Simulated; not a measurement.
With PBE in a plane-wave PAW code, Nb$_{3}$Sn in the A15 (Cr3Si type) structure (Pm-3n) relaxes to a = 5.319 Å. Against the elements it lies at -0.17 eV/atom, with no fitted shifts.

Electronic character: metallic (no gap). Gap from PBE with spin–orbit coupling: none (metallic).

An equation-of-state fit gives a bulk modulus of 162 GPa. The relaxed-ion elastic constants in GPa are C11 = 252, C12 = 118, C44 = 28.0. The elastic constants imply a Debye temperature near 271 K. The highest mode at Γ lies at 200 cm⁻¹. Bader charges are Sn -0.83, Nb +0.28 e.

Measured, for comparison: a (Å) 5.289 [temperature not stated; as given in arXiv:2406.00817] against 5.319; B₀ (GPa) 165 [0 K or low temperature; 4 K; as given in Z. W. Lu, Barry M. Klein, Physical Review Letters (1997), arXiv:cond-mat/9704251] against 162; K_Hill (GPa) 160 [room temperature; 300 K; as given in Z. W. Lu, Barry M. Klein, Physical Review Letters (1997), arXiv:cond-mat/9704251] against 162. The calculation is for a static lattice.

The cell was relaxed with PBE under the symmetry of its start. The run is not spin-polarised. As this level gives no gap, shear constants depend on the k-mesh and smearing (Fermi–Dirac, 0.1 eV here). As this level gives no gap, phonon frequencies hold no LO–TO term and depend on the k-mesh and smearing (Fermi–Dirac, 0.1 eV here). The references are the lowest solids computed at this level, not always the standard phases. Scalar-relativistic: spin–orbit coupling is off unless named, which matters more the heavier the elements.

Potentials: the later of the program's two PAW sets.
